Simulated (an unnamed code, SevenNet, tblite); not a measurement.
## C axis length of 1T (CdI2-type) ZrSe₂: levels of theory against measurement

Reference value: 6.122 Å (measured, temperature not stated, zero-point anharmonic expansion removed (computed with revB86b-DF2); no thermal correction; as tabulated in Björkman (2014), arXiv:1406.2436).

Task: What do GFN1-xTB, SevenNet-l3i5, LDA, PBE, HSE06 give, and how far is each from the reference?

Result: 
```json
[
 {"level (code)": "GFN1-xTB (tblite)", "value (Å)": "5.569", "difference (%)": "-9.03"},
 {"level (code)": "SevenNet-l3i5", "value (Å)": "6.757", "difference (%)": "+10.4"},
 {"level (code)": "LDA (unnamed code)", "value (Å)": "5.948", "difference (%)": "-2.84"},
 {"level (code)": "PBE (unnamed code)", "value (Å)": "6.875", "difference (%)": "+12.3"},
 {"level (code)": "HSE06 (unnamed code)", "value (Å)": "6.762", "difference (%)": "+10.5"}
]
```

Leaving aside GFN1-xTB (doubt noted below): The reference's temperature isn't stated, so close values are not ranked against it. Off by more than 1.75 %, or 2.45 % on the side where a correction would as a rule narrow the miss (bounds picked here): PBE (+12.3 %), HSE06 (+10.5 %), SevenNet-l3i5 (+10.4 %), LDA (-2.84 %).

The reference has its zero-point expansion removed but not its thermal expansion, while the calculations are for a static lattice, so the differences are not the levels' errors alone.  GFN1-xTB: the cell has another shape than the first-principles one, perhaps another minimum in the same group. GFN1-xTB: the method was fitted mainly to molecules. GFN1-xTB: the run uses a supercell at the zone centre in place of a k mesh. LDA: LDA has no dispersion term either, though it tends to give short spacings of layers, chains or molecules. PBE: for a layered or molecular solid the relaxed cell lies over 5 % above the published volume, where the minimum can be shallow. PBE, HSE06: the cell comes from a level without a dispersion term, which matters for the spacing of layers, chains or molecules. Cutoffs and k meshes differ between the levels. The unnamed code's density-functional and Hartree–Fock values are scalar-relativistic unless marked +SOC, with PAW data made under PBE.

Machine-learned potentials (SevenNet-l3i5) are trained on DFT data: a solid inside that data is no test of them.

Differences are worked out from the printed values.

The unnamed code is a program for electronic structure.
